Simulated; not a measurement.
Tetradymite Bi2Se3: PBE at its full settings (plane-wave cutoff 520 eV, 10×10×10 k mesh, Fermi–Dirac smearing 0.01 eV, scalar-relativistic PAW data made under PBE) and at cheaper ones, in a cell of 5 atoms with Γ-centred meshes.

| level and setting | equilibrium lattice constant a (Å) | c axis length (Å) |
|---|---|---|
| PBE | 4.190 | 31.380 |
| PBE (300 eV cutoff) | 4.191 | 31.222 |
| PBE (Γ point alone) | 5.162 | 16.770 |
| PBE (2×2×2 k mesh) | 4.433 | 31.477 |
| PBE (4×4×4 k mesh) | 4.190 | 31.322 |
| PBE (4×4×4 k mesh and 300 eV cutoff) | 4.191 | 31.118 |
| PBE (6×6×6 k mesh) | 4.187 | 31.216 |
| PBE (Fermi-Dirac smearing of 0.3 eV) | 4.205 | 30.900 |

Largest shifts from the full settings: lattice constant a +23 % (PBE (Γ point alone)), against a difference of +1.13 % of the full result from the reference 4.143 Å (measured, temperature not stated, not corrected to a static lattice; as tabulated in Luo et al. (2012), arXiv:1308.1523); lattice parameter c -47 % (PBE (Γ point alone)), against a difference of +9.58 % of the full result from the reference 28.636 Å (measured, temperature not stated, not corrected to a static lattice; as tabulated in Luo et al. (2012), arXiv:1308.1523).

The full settings aren't shown to be converged themselves.

Caveats: for a layered or molecular solid the relaxed cell lies over 5 % above the published volume, where the minimum can be shallow (PBE, PBE (300 eV cutoff), PBE (2×2×2 k mesh), PBE (4×4×4 k mesh), PBE (4×4×4 k mesh and 300 eV cutoff), PBE (6×6×6 k mesh), PBE (Fermi-Dirac smearing of 0.3 eV)); the cell comes from a level without a dispersion term, which matters for the spacing of layers, chains or molecules (PBE, PBE (300 eV cutoff), PBE (Γ point alone), PBE (2×2×2 k mesh), PBE (4×4×4 k mesh), PBE (4×4×4 k mesh and 300 eV cutoff), PBE (6×6×6 k mesh), PBE (Fermi-Dirac smearing of 0.3 eV)). The program's density-functional and Hartree–Fock values are scalar-relativistic unless marked +SOC, with PAW data made under PBE.

Run with cheap settings on purpose, which may leave them unconverged: PBE (2×2×2 k mesh), PBE (300 eV cutoff), PBE (4×4×4 k mesh and 300 eV cutoff), PBE (4×4×4 k mesh), PBE (6×6×6 k mesh), PBE (Fermi-Dirac smearing of 0.3 eV), PBE (Γ point alone).

The program is an electronic-structure code.
